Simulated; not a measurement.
# MgSiH (doublet): one geometry, many settings at a displaced geometry (v2)

Aim: run MgSiH (doublet) at one geometry under a spread of methods and options, and see what each costs and gives.

Program: an electronic-structure code, Gaussian basis. Level of theory: the settings change from run to run. These are calculated values, not measurements.

11 further runs of the same task are left out: 3 that didn't finish, 8 set aside as unsound or not needed. Runs told in other sessions of the task aren't counted.

## Step 1: The system

The geometry is a PBE0/def2-TZVP stationary point (not a proven minimum) with its atoms shifted at random (size 0.100 Å).

3 atoms, charge 0, spin multiplicity 2.

Atoms are counted from 1 here; the program's logs count them from 0.

Bond lengths: Si1–Mg2 2.604 Å, Mg2–H3 1.720 Å. Angles: Si1–Mg2–H3 173.7°.

As a file:

```
Si    0.0844    0.0052    2.3053
Mg   -0.0805    0.0136   -0.2937
H    -0.0039   -0.0188   -2.0116
```

## Step 2: MP2 on UHF/6-31G

in.yaml reads:

```yaml
crystal:
  periodic: [false, false, false]
  atoms:
    - {symbol: Si, position_ang: [0.084376, 0.005225, 2.305308]}
    - {symbol: Mg, position_ang: [-0.080498, 0.013599, -0.293694]}
    - {symbol: H, position_ang: [-0.003878, -0.018825, -2.011614]}
basis:
  gaussian: {orbitals: 6-31G, fitting: {mean_field: def2-universal-jkfit}}
magnetization: {spin_polarized: true, initial_magnetization: 1}
hamiltonian: {pseudopotentials: {relativity: scalar}}
correlation: {method: mp2, electrons: all}
```

Command:

```sh
$ dft run in.yaml --threads 1 --pin off --events-out ev --progress --plain --max-ram 2393MiB
```

Log (excerpt; [...] marks lines left out):

```text
Functional definition: HF
  name "HF"
  cite "Fock, Z. Phys. 61, 126 (1930) doi:10.1007/BF01340294"
  parent pbe
[...]
258 factors; integrals over basis functions are off by at most 1.2e-1 eV
[...]
mean field -13328.51439791 eV, -489.8138697315 hartree, gradient 2.0e-6 eV, S^2 1.381151; 20 other end points of the search recorded, 0 dependent functions left out
reference -13328.51439791 eV, -489.8138697315 hartree; 14, 13 occupied and 14, 15 virtual orbitals, 258 factors
second order -1.21693572 eV of doubles, -0.00000000 eV of singles
Total energy: -13329.73133362 eV, -489.8585912942 hartree
Relativity: scalar
```

Run time: 2.5 s. Hardware: 1 thread of Arm Neoverse V2, shared host.

From the report: ⟨S²⟩ of the determinant 1.381 (pure doublet: 0.75). The determinant of MP2 (⟨S²⟩ 1.38) is far from a pure spin state, so its energy mixes those of several spin states; that is harmless only where they are near-degenerate.

## Step 3: NEVPT4(SD)(5,3)/6-31G

in.yaml reads:

```yaml
crystal:
  periodic: [false, false, false]
  atoms:
    - {symbol: Si, position_ang: [0.084376, 0.005225, 2.305308]}
    - {symbol: Mg, position_ang: [-0.080498, 0.013599, -0.293694]}
    - {symbol: H, position_ang: [-0.003878, -0.018825, -2.011614]}
basis:
  gaussian: {orbitals: 6-31G, fitting: {mean_field: def2-universal-jkfit}}
magnetization: {spin_polarized: false, initial_magnetization: 1}
hamiltonian: {pseudopotentials: {relativity: none}}
correlation: {method: fic_nevpt4_sd, electrons: outside_noble_gas, active_space: {window: {electrons: 5, orbitals: 3}}}
```

The command is unchanged.

Log (excerpt; [...] marks lines left out):

```text
Functional definition: HF
  name "HF"
  cite "Fock, Z. Phys. 61, 126 (1930) doi:10.1007/BF01340294"
  parent pbe
[...]
258 factors; integrals over basis functions are off by at most 1.2e-1 eV
[...]
mean field -13305.84673389 eV, -488.9808484435 hartree, gradient 1.6e-6 eV, S^2 0.750000; 9 other end points of the search recorded, 0 dependent functions left out
reference -13305.84673389 eV, -488.9808484435 hartree; 14, 13 occupied and 14, 15 virtual orbitals, 258 factors
state -13305.84673389 eV, -488.9808484435 hartree
state -13305.84673389 eV, -488.9808484435 hartree; corrected -13307.46764715 eV, -489.0404159071 hartree
WARN: 2 active orbitals are nearly empty or full. The corrections depend on them more than the energy does, and are more stable in an active space without them
Total energy: -13307.46764715 eV, -489.0404159071 hartree
```

Run time: 1.4 s. Hardware: 1 thread of Arm Neoverse V2, shared host.

From the report: 1 determinant; active occupations 2.00, 2.00, 1.00. The report marks this result as in doubt.

## Step 4: MRCISD+Q(relaxed)(5,4)/6-31G

in.yaml reads:

```yaml
crystal:
  periodic: [false, false, false]
  atoms:
    - {symbol: Si, position_ang: [0.084376, 0.005225, 2.305308]}
    - {symbol: Mg, position_ang: [-0.080498, 0.013599, -0.293694]}
    - {symbol: H, position_ang: [-0.003878, -0.018825, -2.011614]}
basis:
  gaussian: {orbitals: 6-31G}
magnetization: {spin_polarized: false, initial_magnetization: 1}
correlation: {method: fic_mrcisd_q_relaxed, electrons: all, active_space: {window: {electrons: 5, orbitals: 4}}}
```

The command is unchanged.

Log (excerpt; [...] marks lines left out):

```text
Functional definition: HF
  name "HF"
  cite "Fock, Z. Phys. 61, 126 (1930) doi:10.1007/BF01340294"
  parent pbe
[...]
304 factors; integrals over basis functions are off by at most 9.9e-5 eV
[...]
mean field -13305.84638576 eV, -488.9808356500 hartree, gradient 2.8e-6 eV, S^2 0.750000; 9 other end points of the search recorded, 0 dependent functions left out
[...]
contracted CI cycle  10: correlation -1.53898401 eV, -0.0565566193 hartree, residual 2.95e-3 eV
contracted CI cycle  11: correlation -1.53898429 eV, -0.0565566295 hartree, residual 1.47e-3 eV
state -13306.20505174 eV, -488.9940163816 hartree; corrected -13307.83875704 eV, -489.0540539441 hartree
state -13306.27977710 eV, -488.9967624881 hartree; corrected -13307.84618831 eV, -489.0543270381 hartree
Total energy: -13307.84618831 eV, -489.0543270381 hartree
```

It took 2.3 s on 1 thread of Arm Neoverse V2, shared host.

From the report: 12 determinants; active occupations 2.00, 1.97, 1.00, 0.03.

## Step 5: NEVPT4(SD)(1,2)/STO-3G

in.yaml reads:

```yaml
crystal:
  periodic: [false, false, false]
  atoms:
    - {symbol: Si, position_ang: [0.084376, 0.005225, 2.305308]}
    - {symbol: Mg, position_ang: [-0.080498, 0.013599, -0.293694]}
    - {symbol: H, position_ang: [-0.003878, -0.018825, -2.011614]}
basis:
  gaussian: {orbitals: STO-3G}
magnetization: {spin_polarized: false, initial_magnetization: 1}
correlation: {method: fic_nevpt4_sd, electrons: outside_noble_gas, active_space: {window: {electrons: 1, orbitals: 2}}}
scf: {lower_state_search: light}
```

The command is unchanged.

Log (excerpt; [...] marks lines left out):

```text
Functional definition: HF
  name "HF"
  cite "Fock, Z. Phys. 61, 126 (1930) doi:10.1007/BF01340294"
  parent pbe
[...]
187 factors; integrals over basis functions are off by at most 1.9e-4 eV
[...]
mean field -13146.15725396 eV, -483.1123682978 hartree, gradient 1.6e-6 eV, S^2 0.750000; 7 other end points of the search recorded, 0 dependent functions left out
reference -13146.15725396 eV, -483.1123682978 hartree; 14, 13 occupied and 5, 6 virtual orbitals, 187 factors
state -13146.15725396 eV, -483.1123682978 hartree
state -13146.15725396 eV, -483.1123682978 hartree; corrected -13147.55059218 eV, -483.1635725328 hartree
WARN: 1 active orbitals are nearly empty or full. The corrections depend on them more than the energy does, and are more stable in an active space without them
Total energy: -13147.55059218 eV, -483.1635725328 hartree
```

It took 0.64 s on 1 thread of Arm Neoverse V2, shared host.

From the report: 1 determinant; active occupations 1.00, 0.00. The report marks this result as in doubt.

## Step 6: CISD/def2-TZVP

in.yaml reads:

```yaml
crystal:
  periodic: [false, false, false]
  atoms:
    - {symbol: Si, position_ang: [0.084376, 0.005225, 2.305308]}
    - {symbol: Mg, position_ang: [-0.080498, 0.013599, -0.293694]}
    - {symbol: H, position_ang: [-0.003878, -0.018825, -2.011614]}
basis:
  gaussian: {orbitals: def2-TZVP}
magnetization: {spin_polarized: false, initial_magnetization: 1}
correlation: {active_space: {ras: {orbitals: [3, 1, 61], electrons: 7, max_holes: 2, max_particles: 2}, fixed_orbitals: true}}
accuracy: high
scf: {lower_state_search: full}
```

Launched as before.

Log (excerpt; [...] marks lines left out):

```text
Functional definition: HF
  name "HF"
  cite "Fock, Z. Phys. 61, 126 (1930) doi:10.1007/BF01340294"
  parent pbe
[...]
1119 factors; integrals over basis functions are off by at most 3.9e-9 eV
[...]
mean field -13307.09303617 eV, -489.0266492078 hartree, gradient 2.4e-8 eV, S^2 0.750000; 12 other end points of the search recorded, 0 dependent functions left out
reference -13307.09303617 eV, -489.0266492078 hartree; 14, 13 occupied and 61, 62 virtual orbitals, 1119 factors
state -13310.71522152 eV, -489.1597620640 hartree
Total energy: -13310.71522152 eV, -489.1597620640 hartree
```

Wall time 12 s (1 thread of Arm Neoverse V2, shared host).

From the report: 48,132 determinants.

[end of part 1 of 2]
